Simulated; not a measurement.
# B2H (doublet): from Hartree-Fock to the top rungs at distance B1–B2 = 1.376 Å, cc-pVDZ

Aim: climb from Hartree-Fock through coupled cluster and multireference methods for B2H (doublet) at one geometry and basis, and see what each rung misses.

Computed with an electronic-structure code, Gaussian basis. Level: cc-pVDZ, core rule «outside noble gas», up to 2 orbitals frozen.

To be run: UHF; CCSD(T) on ROHF; CCSD(T) on UHF; BCCD(T) on ROHF; CISD; CCSDT(Q) on ROHF; CCSDT(Q) on UHF; CCSDTQ on ROHF; CCSDTQ on UHF; CASSCF and MRCISD+Q, 3 electrons in 3 orbitals; CASSCF and NEVPT2, 3 electrons in 3 orbitals; CASSCF and MRCISD+Q, 7 electrons in 9 orbitals; CASSCF and NEVPT2, 7 electrons in 9 orbitals; Full CI; Full CI in the symmetry of the determinant.

4 further runs of the same task are left out: 4 for a known fault of the program.

## 1. The geometry

The geometry derives from a PBE0/def2-TZVP stationary point (not a proven minimum). One bond is set to the value named and the two fragments are kept rigid.

3 atoms, charge 0, spin multiplicity 2.

Atoms are counted from 1 here; the program's logs count them from 0.

Bond lengths: B1–B2 1.376 Å, B1–H3 1.177 Å. Angles: B2–B1–H3 180.0°.

In the tables R marks a restricted open-shell determinant and U an unrestricted one; 'valence' is the active space of 7 electrons in 9 orbitals; 'pair' is the active space of 3 electrons in 3 orbitals; energies count from the table's Hartree-Fock row.

## 2. UHF

Contents of in.yaml:

```yaml
crystal:
  periodic: [false, false, false]
  atoms:
    - {symbol: B, position_ang: [0.000000, 0.000000, 0.066185]}
    - {symbol: B, position_ang: [0.000000, 0.000000, -1.309815]}
    - {symbol: H, position_ang: [0.000000, 0.000000, 1.243629]}
basis:
  gaussian: {orbitals: cc-pVDZ}
magnetization: {spin_polarized: true, initial_magnetization: 1}
hamiltonian: {xc: hf}
output: {orbitals: {seedname: orbitals}}
```

Run with:

```
> dft run in.yaml --threads 1 --pin off --events-out ev --progress --plain --max-ram 4096MiB --backend cpu
```

Output (excerpt; [...] marks lines left out):

```text
Functional definition: HF
  name "HF"
  cite "Fock, Z. Phys. 61, 126 (1930) doi:10.1007/BF01340294"
  parent pbe
[...]
308 factors; integrals over basis functions are off by at most 1.2e-3 eV
[...]
mean field -1353.75323336 eV, -49.7495137191 hartree, gradient 1.5e-5 eV, S^2 1.761358; 6 other end points of the search recorded, 0 dependent functions left out
reference -1353.75323336 eV, -49.7495137191 hartree; 6, 5 occupied and 27, 28 virtual orbitals, 308 factors
Total energy: -1353.75323336 eV, -49.7495137191 hartree
```

Wall time 0.43 s (1 thread of AMD EPYC 7R13, shared host).

From the report: ⟨S²⟩ of the determinant 1.761 (pure doublet: 0.75). The determinant is far from a pure spin state, so its energy mixes those of several spin states (harmless only where they are near-degenerate, as at dissociation).

## 3. CCSD(T) on ROHF

Changes to in.yaml since step 2:

```diff
@@ -8,4 +8,3 @@
   gaussian: {orbitals: cc-pVDZ}
-magnetization: {spin_polarized: true, initial_magnetization: 1}
-hamiltonian: {xc: hf}
-output: {orbitals: {seedname: orbitals}}
+magnetization: {spin_polarized: false, initial_magnetization: 1}
+correlation: {method: ccsd_t, electrons: outside_noble_gas}
```

The command is unchanged.

Output (excerpt; [...] marks lines left out):

```text
Functional definition: HF
  name "HF"
  cite "Fock, Z. Phys. 61, 126 (1930) doi:10.1007/BF01340294"
  parent pbe
[...]
308 factors; integrals over basis functions are off by at most 1.2e-3 eV
[...]
mean field -1352.59173212 eV, -49.7068293358 hartree, gradient 1.1e-6 eV, S^2 0.750000; 15 other end points of the search recorded, 0 dependent functions left out
[...]
2 core orbitals not correlated: weight in the atoms' cores, before any rotation towards them, 1.000 or more for the frozen orbitals, at most 0.000 for the correlated occupied ones
reference -1352.59173212 eV, -49.7068293358 hartree; 4, 3 occupied and 27, 28 virtual orbitals, 308 factors
second order -2.99039621 eV of doubles, -0.02856498 eV of singles
cycle   1  -3.89525883 eV  change   -2.2e-6 eV  update   3.5e-6
perturbative correction -0.14237602 eV, -0.0052322222 hartree
Total energy: -1356.62936697 eV, -49.8552096798 hartree
```

Run time: 3.1 s. Hardware: 1 thread of AMD EPYC 7R13, shared host.

From the report: correlation -4.0376 eV; T1 0.023; largest double amplitude 0.18.

## 4. CCSD(T) on UHF

Changes to in.yaml since step 3:

```diff
@@ -8,3 +8,3 @@
   gaussian: {orbitals: cc-pVDZ}
-magnetization: {spin_polarized: false, initial_magnetization: 1}
+magnetization: {spin_polarized: true, initial_magnetization: 1}
 correlation: {method: ccsd_t, electrons: outside_noble_gas}
```

Launched as before.

Output (excerpt; [...] marks lines left out):

```text
Functional definition: HF
  name "HF"
  cite "Fock, Z. Phys. 61, 126 (1930) doi:10.1007/BF01340294"
  parent pbe
[...]
308 factors; integrals over basis functions are off by at most 1.2e-3 eV
[...]
mean field -1353.75323336 eV, -49.7495137191 hartree, gradient 1.6e-6 eV, S^2 1.761358; 15 other end points of the search recorded, 0 dependent functions left out
determinant -1353.75323336 eV, -49.7495137191 hartree, with singles and doubles -1357.21495868 eV, -49.8767297782 hartree
[...]
reference -1353.66010073 eV, -49.7460911579 hartree; 4, 3 occupied and 27, 28 virtual orbitals, 308 factors
second order -2.62419983 eV of doubles, -0.00000000 eV of singles
cycle   1  -3.62381010 eV  change    2.7e-6 eV  update   2.8e-6
perturbative correction -0.28779499 eV, -0.0105762708 hartree
WARN: the results are in doubt because among natural orbitals full CI differs from the method by +1.338 eV
Total energy: -1357.57170581 eV, -49.8898399934 hartree
In doubt: among natural orbitals full CI differs from the method by +1.338 eV
```

Wall time 2.3 s (1 thread of AMD EPYC 7R13, shared host).

From the report: ⟨S²⟩ of the determinant 1.763 (pure doublet: 0.75); correlation -3.9116 eV; T1 0.019; largest double amplitude 0.30. The determinant is far from a pure spin state, so its energy mixes those of several spin states (harmless only where they are near-degenerate, as at dissociation). Mind the lines of doubt at the end of the log.

## 5. BCCD(T) on ROHF

Changes to in.yaml since step 4:

```diff
@@ -8,3 +8,3 @@
   gaussian: {orbitals: cc-pVDZ}
-magnetization: {spin_polarized: true, initial_magnetization: 1}
-correlation: {method: ccsd_t, electrons: outside_noble_gas}
+magnetization: {spin_polarized: false, initial_magnetization: 1}
+correlation: {method: bccd_t, electrons: outside_noble_gas}
```

Launched as before.

Output (excerpt; [...] marks lines left out):

```text
Functional definition: HF
  name "HF"
  cite "Fock, Z. Phys. 61, 126 (1930) doi:10.1007/BF01340294"
  parent pbe
[...]
308 factors; integrals over basis functions are off by at most 1.2e-3 eV
[...]
mean field -1352.59173212 eV, -49.7068293358 hartree, gradient 1.1e-6 eV, S^2 0.750000; 15 other end points of the search recorded, 0 dependent functions left out
[...]
reference -1352.59173212 eV, -49.7068293358 hartree; 4, 3 occupied and 27, 28 virtual orbitals, 308 factors
second order -2.99039621 eV of doubles, -0.02856498 eV of singles
cycle   1  -3.89619914 eV  change   -9.4e-4 eV  update   4.4e-3
[...]
cycle  12  -3.89389997 eV  change    2.8e-6 eV  update   4.1e-6
perturbative correction -0.14328766 eV, -0.0052657244 hartree
Total energy: -1356.62891975 eV, -49.8551932448 hartree
```

It took 2.7 s on 1 thread of AMD EPYC 7R13, shared host.

From the report: correlation -4.0372 eV; largest double amplitude 0.18.

## 6. CISD

Changes to in.yaml since step 5:

```diff
@@ -9,2 +9,2 @@
 magnetization: {spin_polarized: false, initial_magnetization: 1}
-correlation: {method: bccd_t, electrons: outside_noble_gas}
+correlation: {active_space: {ras: {orbitals: [3, 1, 27], electrons: 7, max_holes: 2, max_particles: 2}, fixed_orbitals: true}}
```

Launched as before.

Output (excerpt; [...] marks lines left out):

```text
Functional definition: HF
  name "HF"
  cite "Fock, Z. Phys. 61, 126 (1930) doi:10.1007/BF01340294"
  parent pbe
[...]
308 factors; integrals over basis functions are off by at most 1.2e-3 eV
[...]
mean field -1352.59173212 eV, -49.7068293358 hartree, gradient 1.1e-6 eV, S^2 0.750000; 15 other end points of the search recorded, 0 dependent functions left out
reference -1352.59173212 eV, -49.7068293358 hartree; 6, 5 occupied and 27, 28 virtual orbitals, 308 factors
state -1356.27874390 eV, -49.8423245195 hartree
Total energy: -1356.27874390 eV, -49.8423245195 hartree
```

Run time: 0.91 s. Hardware: 1 thread of AMD EPYC 7R13, shared host.

From the report: 4,982 determinants.

## 7. CCSDT(Q) on ROHF

Changes to in.yaml since step 6:

```diff
@@ -9,2 +9,2 @@
 magnetization: {spin_polarized: false, initial_magnetization: 1}
-correlation: {active_space: {ras: {orbitals: [3, 1, 27], electrons: 7, max_holes: 2, max_particles: 2}, fixed_orbitals: true}}
+correlation: {method: ccsdt_q, electrons: outside_noble_gas}
```

Launched as before.

Output (excerpt; [...] marks lines left out):

```text
Functional definition: HF
  name "HF"
  cite "Fock, Z. Phys. 61, 126 (1930) doi:10.1007/BF01340294"
  parent pbe
[...]
564 factors; integrals over basis functions are off by at most 2.0e-7 eV
[...]
mean field -1352.59173725 eV, -49.7068295242 hartree, gradient 1.1e-6 eV, S^2 0.750000; 13 other end points of the search recorded, 0 dependent functions left out
[...]
determinant -1352.59173725 eV, -49.7068295242 hartree, with singles and doubles -1356.47730007 eV, -49.8496213244 hartree
[...]
reference -1352.59173725 eV, -49.7068295242 hartree; 4, 3 occupied and 27, 28 virtual orbitals, 564 factors
second order -2.99040690 eV of doubles, -0.02856501 eV of singles
cycle   1  -3.58797649 eV  change   -5.7e-1 eV  update   7.1e-2
[...]
cycle  26  -4.20456557 eV  change    1.4e-7 eV  update   1.9e-7
perturbative correction -0.04640236 eV, -0.0017052553 hartree
WARN: these amplitudes may be one of several solutions (largest doubles amplitude 0.85, level shift 0.00 eV)
Total energy: -1356.84270518 eV, -49.8630497143 hartree
```

Wall time 8 s (1 thread of AMD EPYC 7R13, shared host).

From the report: correlation -4.2510 eV; T1 0.023; largest double amplitude 0.85. The report flags that the cluster equations may have other roots.

## 8. CCSDT(Q) on UHF

Changes to in.yaml since step 7:

```diff
@@ -8,3 +8,3 @@
   gaussian: {orbitals: cc-pVDZ}
-magnetization: {spin_polarized: false, initial_magnetization: 1}
+magnetization: {spin_polarized: true, initial_magnetization: 1}
 correlation: {method: ccsdt_q, electrons: outside_noble_gas}
```

The command is unchanged.

Output (excerpt; [...] marks lines left out):

```text
Functional definition: HF
  name "HF"
  cite "Fock, Z. Phys. 61, 126 (1930) doi:10.1007/BF01340294"
  parent pbe
[...]
564 factors; integrals over basis functions are off by at most 2.0e-7 eV
[...]
mean field -1353.75324206 eV, -49.7495140387 hartree, gradient 1.6e-6 eV, S^2 1.761358; 14 other end points of the search recorded, 0 dependent functions left out
determinant -1353.75324206 eV, -49.7495140387 hartree, with singles and doubles -1357.21496530 eV, -49.8767300214 hartree
[...]
second order -2.62420544 eV of doubles, -0.00000000 eV of singles
cycle   1  -3.15399763 eV  change   -5.3e-1 eV  update   6.6e-2
[...]
cycle  28  -4.25788714 eV  change    2.4e-8 eV  update   7.5e-8
perturbative correction -0.12001071 eV, -0.0044103122 hartree
WARN: in the space of 8 natural orbitals, full CI finds another state of this spin 0.139 eV below this run's state, or below the method's energy where it doesn't find this run's state
WARN: the results are in doubt because among natural orbitals full CI differs from the method by +1.499 eV
Total energy: -1358.03800773 eV, -49.9069762727 hartree
In doubt: among natural orbitals full CI differs from the method by +1.499 eV
```

Wall time 7 s (1 thread of AMD EPYC 7R13, shared host).

From the report: ⟨S²⟩ of the determinant 1.763 (pure doublet: 0.75); correlation -4.3779 eV; T1 0.032; largest double amplitude 0.86. The determinant is far from a pure spin state, so its energy mixes those of several spin states (harmless only where they are near-degenerate, as at dissociation). The program marks this result as in doubt; its last lines say why.

## 9. CCSDTQ on ROHF

Changes to in.yaml since step 8:

```diff
@@ -8,3 +8,3 @@
   gaussian: {orbitals: cc-pVDZ}
-magnetization: {spin_polarized: true, initial_magnetization: 1}
-correlation: {method: ccsdt_q, electrons: outside_noble_gas}
+magnetization: {spin_polarized: false, initial_magnetization: 1}
+correlation: {method: ccsdtq, electrons: outside_noble_gas}
```

Run with:

```
> dft run in.yaml --threads 2 --pin off --events-out ev --progress --plain --max-ram 24576MiB --backend cuda --devices 0, --max-vram 18GiB
```

Output (excerpt; [...] marks lines left out):

```text
Functional definition: HF
  name "HF"
  cite "Fock, Z. Phys. 61, 126 (1930) doi:10.1007/BF01340294"
  parent pbe
[...]
564 factors; integrals over basis functions are off by at most 2.0e-7 eV
[...]
mean field -1352.59173725 eV, -49.7068295242 hartree, gradient 1.1e-6 eV, S^2 0.750000; 15 other end points of the search recorded, 0 dependent functions left out
[...]
determinant -1352.59173725 eV, -49.7068295242 hartree, with singles and doubles -1356.47729892 eV, -49.8496212819 hartree
[...]
reference -1352.59173725 eV, -49.7068295242 hartree; 4, 3 occupied and 27, 28 virtual orbitals, 564 factors
second order -2.99040690 eV of doubles, -0.02856501 eV of singles
cycle   1  -3.58797767 eV  change   -5.7e-1 eV  update   7.1e-2
[...]
cycle  28  -4.24297098 eV  change  -5.0e-11 eV  update   3.1e-7
WARN: these amplitudes may be one of several solutions (largest doubles amplitude 0.97, level shift 0.00 eV)
Total energy: -1356.83470822 eV, -49.8627558316 hartree
```

It took 32 s on 1 × H100 (card shared with other runs) with 2 threads of AMD EPYC 7R13, shared host; peak host memory 0.85 GiB.

From the report: correlation -4.2430 eV; T1 0.023; largest double amplitude 0.97. The report flags that the cluster equations may have other roots.

## 10. CCSDTQ on UHF

Changes to in.yaml since step 9:

```diff
@@ -8,3 +8,3 @@
   gaussian: {orbitals: cc-pVDZ}
-magnetization: {spin_polarized: false, initial_magnetization: 1}
+magnetization: {spin_polarized: true, initial_magnetization: 1}
 correlation: {method: ccsdtq, electrons: outside_noble_gas}
```

The command is unchanged.

Output:

```text
Functional definition: HF
  name "HF"
  cite "Fock, Z. Phys. 61, 126 (1930) doi:10.1007/BF01340294"
  parent pbe
  exchange = exact_x
  correlation = 0
564 factors; integrals over basis functions are off by at most 2.0e-7 eV
mean field evaluation 1: about -1349.7309 eV, gradient 1.1e1 eV
mean field evaluation 2: about -1349.7352 eV, gradient 1.1e1 eV
mean field evaluation 4: about -1351.1139 eV, gradient 2.0e0 eV
mean field evaluation 8: about -1351.2376 eV, gradient 1.9e-1 eV
mean field evaluation 16: about -1351.2486 eV, gradient 1.5e-2 eV
mean field evaluation 32: about -1351.2638 eV, gradient 8.2e-1 eV
mean field evaluation 64: about -1353.6545 eV, gradient 2.9e-1 eV
mean field evaluation 96: about -1351.2486 eV, gradient 4.0e-4 eV
mean field evaluation 128: about -1353.6601 eV, gradient 4.4e-6 eV
mean field evaluation 160: about -1352.7055 eV, gradient 1.4e-4 eV
mean field evaluation 192: about -1353.7257 eV, gradient 6.0e-1 eV
mean field evaluation 224: about -1351.2486 eV, gradient 2.2e-3 eV
mean field evaluation 256: about -1352.7061 eV, gradient 6.7e-2 eV
mean field evaluation 288: about -1351.5953 eV, gradient 3.0e-2 eV
mean field evaluation 320: about -1351.2486 eV, gradient 5.7e-4 eV
mean field evaluation 352: about -1351.4653 eV, gradient 2.0e0 eV
mean field evaluation 384: about -1353.7532 eV, gradient 1.5e-3 eV
mean field evaluation 416: about -1352.7050 eV, gradient 3.6e-2 eV
mean field evaluation 448: about -1351.2442 eV, gradient 1.4e-1 eV
mean field evaluation 480: about -1353.7532 eV, gradient 9.1e-4 eV
mean field evaluation 512: about -1352.7050 eV, gradient 1.1e-2 eV
mean field evaluation 544: about -1351.5962 eV, gradient 2.1e-1 eV
mean field evaluation 576: about -1353.5622 eV, gradient 2.0e0 eV
mean field evaluation 608: about -1351.5953 eV, gradient 3.8e-4 eV
mean field evaluation 640: about -1351.2509 eV, gradient 1.8e-1 eV
mean field -1353.75324206 eV, -49.7495140387 hartree, gradient 1.7e-6 eV, S^2 1.761358; 14 other end points of the search recorded, 0 dependent functions left out
determinant -1353.75324206 eV, -49.7495140387 hartree, with singles and doubles -1357.21496278 eV, -49.8767299289 hartree
determinant -1353.66010988 eV, -49.7460914942 hartree, with singles and doubles -1357.20778089 eV, -49.8764659991 hartree
determinant -1352.70503130 eV, -49.7109930040 hartree, with singles and doubles -1356.47646912 eV, -49.8495907875 hartree
determinant -1351.59528465 eV, -49.6702105666 hartree, with singles and doubles -1355.51813237 eV, -49.8143725614 hartree
determinant -1351.24858069 eV, -49.6574694313 hartree, with singles and doubles -1355.56874947 eV, -49.8162327055 hartree
determinant -1353.75324206 eV, -49.7495140387 hartree, with singles and doubles -1357.27344842 eV, -49.8788792366 hartree
determinant -1353.66010988 eV, -49.7460914942 hartree, with singles and doubles -1357.28391641 eV, -49.8792639280 hartree
2 core orbitals not correlated: weight in the atoms' cores, before any rotation towards them, 1.000 or more for the frozen orbitals, at most 0.000 for the correlated occupied ones
reference -1353.66010988 eV, -49.7460914942 hartree; 4, 3 occupied and 27, 28 virtual orbitals, 564 factors
second order -2.62420544 eV of doubles, -0.00000000 eV of singles
cycle   1  -3.15399840 eV  change   -5.3e-1 eV  update   6.6e-2
cycle   2  -3.49649197 eV  change   -3.4e-1 eV  update   3.9e-2
cycle   3  -3.54082365 eV  change   -4.4e-2 eV  update   2.8e-2
cycle   4  -3.58104211 eV  change   -4.0e-2 eV  update   2.6e-2
cycle   5  -3.61031252 eV  change   -2.9e-2 eV  update   2.5e-2
cycle   6  -3.61871784 eV  change   -8.4e-3 eV  update   2.5e-2
cycle   7  -3.50312915 eV  change    1.2e-1 eV  update   2.5e-2
cycle   8  -2.94497120 eV  change    5.6e-1 eV  update   2.4e-2
cycle   9  -3.20838243 eV  change   -2.6e-1 eV  update   2.3e-2
cycle  10  -3.07729504 eV  change    1.3e-1 eV  update   1.3e-2
cycle  11  -3.10984867 eV  change   -3.3e-2 eV  update   7.5e-3
cycle  12  -3.06344722 eV  change    4.6e-2 eV  update   5.9e-3
cycle  13  -3.09782452 eV  change   -3.4e-2 eV  update   3.8e-3
cycle  14  -3.08271325 eV  change    1.5e-2 eV  update   3.9e-3
cycle  15  -3.07846073 eV  change    4.3e-3 eV  update   2.4e-3
cycle  16  -3.07011008 eV  change    8.4e-3 eV  update   1.5e-3
cycle  17  -3.06774100 eV  change    2.4e-3 eV  update   5.6e-4
cycle  18  -3.06761814 eV  change    1.2e-4 eV  update   2.2e-4
cycle  19  -3.06825405 eV  change   -6.4e-4 eV  update   1.2e-4
cycle  20  -3.06810843 eV  change    1.5e-4 eV  update   1.4e-4
cycle  21  -3.06816760 eV  change   -5.9e-5 eV  update   5.6e-5
cycle  22  -3.06807768 eV  change    9.0e-5 eV  update   3.7e-5
cycle  23  -3.06809110 eV  change   -1.3e-5 eV  update   4.9e-6
cycle  24  -3.06809187 eV  change   -7.8e-7 eV  update   2.9e-6
cycle  25  -3.06809294 eV  change   -1.1e-6 eV  update   1.6e-6
cycle  26  -3.06809096 eV  change    2.0e-6 eV  update   1.4e-6
cycle  27  -3.06808881 eV  change    2.1e-6 eV  update   1.1e-6
cycle  28  -3.06808977 eV  change   -9.6e-7 eV  update   5.9e-7
cycle  29  -3.06809113 eV  change   -1.4e-6 eV  update   3.7e-7
cycle  30  -3.06809094 eV  change    1.9e-7 eV  update   3.3e-7
cycle  31  -3.06809137 eV  change   -4.3e-7 eV  update   2.0e-7
the amplitudes ended above the screening CCSD energy; trying again from the screening CCSD amplitudes
cycle   1  -3.62380593 eV  change    6.0e-7 eV  update   6.1e-2
cycle   2  -3.71075190 eV  change   -8.7e-2 eV  update   3.2e-2
cycle   3  -3.71620864 eV  change   -5.5e-3 eV  update   2.7e-2
cycle   4  -3.66205779 eV  change    5.4e-2 eV  update   2.6e-2
cycle   5  -3.75118706 eV  change   -8.9e-2 eV  update   2.9e-2
cycle   6  -3.94668600 eV  change   -2.0e-1 eV  update   2.7e-2
cycle   7  -4.29504244 eV  change   -3.5e-1 eV  update   2.4e-2
cycle   8  -4.14939445 eV  change    1.5e-1 eV  update   1.3e-2
cycle   9  -4.36401507 eV  change   -2.1e-1 eV  update   1.3e-2
cycle  10  -4.29867568 eV  change    6.5e-2 eV  update   4.4e-3
cycle  11  -4.34921864 eV  change   -5.1e-2 eV  update   2.6e-3
cycle  12  -4.32398591 eV  change    2.5e-2 eV  update   2.0e-3
cycle  13  -4.32745924 eV  change   -3.5e-3 eV  update   5.4e-4
cycle  14  -4.32739431 eV  change    6.5e-5 eV  update   2.8e-4
cycle  15  -4.32742746 eV  change   -3.3e-5 eV  update   1.8e-4
cycle  16  -4.32714367 eV  change    2.8e-4 eV  update   1.2e-4
cycle  17  -4.32734021 eV  change   -2.0e-4 eV  update   8.2e-5
cycle  18  -4.32730083 eV  change    3.9e-5 eV  update   5.4e-5
cycle  19  -4.32730288 eV  change   -2.1e-6 eV  update   2.6e-5
cycle  20  -4.32729711 eV  change    5.8e-6 eV  update   1.2e-5
cycle  21  -4.32729308 eV  change    4.0e-6 eV  update   5.0e-6
cycle  22  -4.32729551 eV  change   -2.4e-6 eV  update   2.0e-6
cycle  23  -4.32729105 eV  change    4.5e-6 eV  update   9.0e-7
cycle  24  -4.32729178 eV  change   -7.3e-7 eV  update   5.2e-7
cycle  25  -4.32729288 eV  change   -1.1e-6 eV  update   3.6e-7
cycle  26  -4.32729214 eV  change    7.4e-7 eV  update   2.3e-7
cycle  27  -4.32729205 eV  change    9.4e-8 eV  update   2.7e-7
cycle  28  -4.32729298 eV  change   -9.3e-7 eV  update   2.3e-7
cycle  29  -4.32729318 eV  change   -2.0e-7 eV  update   2.3e-7
cycle   1  -4.32729181 eV  update   2.4e-7
cycle   2  -4.32729150 eV  change    3.1e-7 eV  update   1.6e-7
WARN: the amplitudes ended 0.556 eV above the screening CCSD of this reference; a lower solution may exist
Total energy: -1356.72820125 eV, -49.8588417726 hartree
```

Wall time 61 s (1 × H100 (card shared with other runs) with 2 threads of AMD EPYC 7R13, shared host); peak host memory 0.87 GiB.

From the report: ⟨S²⟩ of the determinant 1.763 (pure doublet: 0.75); correlation -3.0681 eV; T1 0.015; largest double amplitude 0.45. The determinant is far from a pure spin state, so its energy mixes those of several spin states (harmless only where they are near-degenerate, as at dissociation). The report marks this result as in doubt.

(Continued in part 2 of 2.)
